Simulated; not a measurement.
**Data sheet: TlCl (DFT)**

TlCl:
```yaml
crystal:
  lattice:
    - [3.91746, 0.00000, 0.00000]
    - [0.00000, 3.91746, 0.00000]
    - [0.00000, 0.00000, 3.91746]
  atoms:
    - { symbol: Tl, position: [0.00000, 0.00000, 0.00000] }
    - { symbol: Cl, position: [0.50000, 0.50000, 0.50000] }
```

Space group Pm-3m (No. 221), CsCl type; conventional cell a = 3.9175 Å, b = 3.9175 Å, c = 3.9175 Å, α = 90.00°, β = 90.00°, γ = 90.00°.

Method: PBE+D3(BJ) (plane waves, PAW). Structure relaxed to zero pressure with the same functional. Other levels are named where they apply.

### Cell and energy

```json
{
  "volume_per_atom": "30.06 Å³",
  "density": "6.62 g/cm³",
  "Formation energy from the elements (no fitted shifts)": "-1.02 eV/atom"
}
```

### Electronic structure

```json
{
 "band_gap": "2.23 eV (direct)",
 "valence_band_maximum": "at X",
 "conduction_band_minimum": "at X (3 equivalent valleys)",
 "electron_effective_mass": "0.19, 0.32, 0.32 mₑ (principal values)",
 "Electron effective mass with spin–orbit coupling": "0.36 mₑ (isotropic)",
 "hole_effective_mass": "0.32, 0.65, 0.65 mₑ (principal values)",
 "Hole effective mass with spin–orbit coupling": "0.31, 0.64, 0.64 mₑ (principal values)",
 "HSE06 gap on the PBE+D3(BJ) cell": "3.02 eV",
 "Gap with spin–orbit coupling": "1.84 eV"
}
```

### Dielectric response

```json
{
  "Electronic dielectric constant ε∞ (DFPT)": "4.98",
  "Static dielectric constant ε0 (ions relaxed, cell fixed)": "1900",
  "Born charges (a third of the trace)": "Tl +1.97, Cl -1.97 e"
}
```

### Phonons

```json
{
  "zone_centre_stability": "no imaginary mode at Γ",
  "dynamical_stability_on_the_path": "unstable, down to 18i cm⁻¹"
}
```

### Charges

```json
{
 "bader_charges": "Tl +0.72, Cl -0.72 e"
}
```

Measured values beside these (the calculation is for a static lattice, so differences also hold thermal and zero-point effects unless the basis says static lattice):

```tsv
quantity	measured	PBE+D3(BJ)	basis and source
ε∞	4.76	4.98	room temperature; 300 K; as given in arXiv:1907.03971
ε0	32.6	1900	room temperature; 300 K; as given in arXiv:1907.03971
ΔH_f (eV/atom)	-1.06	-1.02	room temperature; 298 K; as given in Amanda Wang, Ryan Kingsbury, Matthew McDermott et al., Scientific Reports (2021), doi:10.1038/s41598-021-94550-5
```

The cell was relaxed with PBE+D3(BJ) under the symmetry of its start. The references are the lowest solids computed at this level, not always the standard phases (solids in place of the gases). Spin–orbit coupling is left out wherever it is not named.

Potentials: the later of the program's two PAW sets.
